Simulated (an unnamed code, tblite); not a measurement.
## Band gap of 1T (CdI2-type) ZrS2: levels of theory against measurement

Reference value: 1.7 eV (measured, temperature not stated, no zero-point or thermal correction, fundamental, indirect, our sources range from 1.68 to 1.78; as tabulated in Rybak et al. (2022), arXiv:2210.12074).

```json
[
 {"level (code)": "GFN2-xTB (tblite)", "value (eV)": "0.13", "cell (Å³/atom)": "24.18", "difference (eV)": "-1.57"},
 {"level (code)": "RPBE (unnamed code)", "value (eV)": "1.29", "cell (Å³/atom)": "30.67", "difference (eV)": "-0.41"},
 {"level (code)": "rVV10 (unnamed code)", "value (eV)": "0.82", "cell (Å³/atom)": "23.07", "difference (eV)": "-0.88"},
 {"level (code)": "r²SCAN-D4 (unnamed code)", "value (eV)": "1.25", "cell (Å³/atom)": "23.20", "difference (eV)": "-0.45"},
 {"level (code)": "HSE06+SOC (unnamed code)", "value (eV)": "1.64 (indirect)", "cell (Å³/atom)": "22.50", "difference (eV)": "-0.06"}
]
```

Leaving aside GFN2-xTB (doubt noted below): Closest of the ranked levels: HSE06+SOC (-0.06 eV). Among them rVV10 (-0.88 eV) misses by most.

Semilocal Kohn–Sham gaps run low as a rule, and all computed gaps are for a static lattice, while measured ones hold electron–phonon shifts unless said otherwise. Spin–orbit coupling is included only where a level's name says +SOC; with heavier elements it mostly lowers gaps and can invert bands.  GFN2-xTB: the cell has another shape than the first-principles one, perhaps another minimum in the same group. GFN2-xTB: the gap is read on the k mesh or supercell of the run alone and can be too large. GFN2-xTB: the method was fitted mainly to molecules. RPBE: for a layered or molecular solid the relaxed cell lies over 5 % above the published volume, where the minimum can be shallow. RPBE: the cell comes from a level without a dispersion term, which matters for the spacing of layers, chains or molecules. Values are at the level's own equilibrium cell; HSE06+SOC at the measured cell (atoms relaxed with PBEsol). Cutoffs and k meshes differ between the levels. The unnamed code's density-functional and Hartree–Fock values are scalar-relativistic unless marked +SOC, with PAW data made under PBE.

Differences are worked out from the printed values.

The unnamed code is a first-principles code.
